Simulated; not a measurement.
## Lattice thermal conductivity of rock salt NaI

Method: a three-phonon Boltzmann calculation with natural isotopes; PBEsol functional, plane-wave PAW; third-order constants from a 54-atom supercell out to 6.8 Å, harmonic mesh 6×6×6, k mesh 6×6×6, scattering mesh 13×13×13. Spin-orbit coupling is not included. Unless called populations, κ holds the coherence term between modes besides the Boltzmann populations.

```tsv
T (K)	κ (W/m/K)	κ, relaxation time	coherences (mean)
100	8.0	7.6	0.025
150	5.0	4.7	0.035
200	3.7	3.5	0.043
250	2.9	2.8	0.049
300	2.4	2.3	0.053
400	1.8	1.7	0.060
500	1.5	1.4	0.065
600	1.2	1.2	0.068
```

```json
{
 "highest_phonon_frequency": "5.2 THz",
 "exponent n of κ ∝ T⁻ⁿ above 300 K": "0.97"
}
```

Computed at 300 K against measurement: lattice thermal conductivity 2.42 computed, 1.80 measured W/(m K) (+34 %; Cormac Toher, Corey Oses, Jose J. Plata et al., Physical Review Materials (2017), arXiv:1611.05714).  

Four-phonon, boundary and defect scattering are left out; adding them would lower the computed value.

No phase change or melting is allowed for: the numbers belong to this structure as given.

The PAW data sets were generated under PBE and serve the other functionals too.
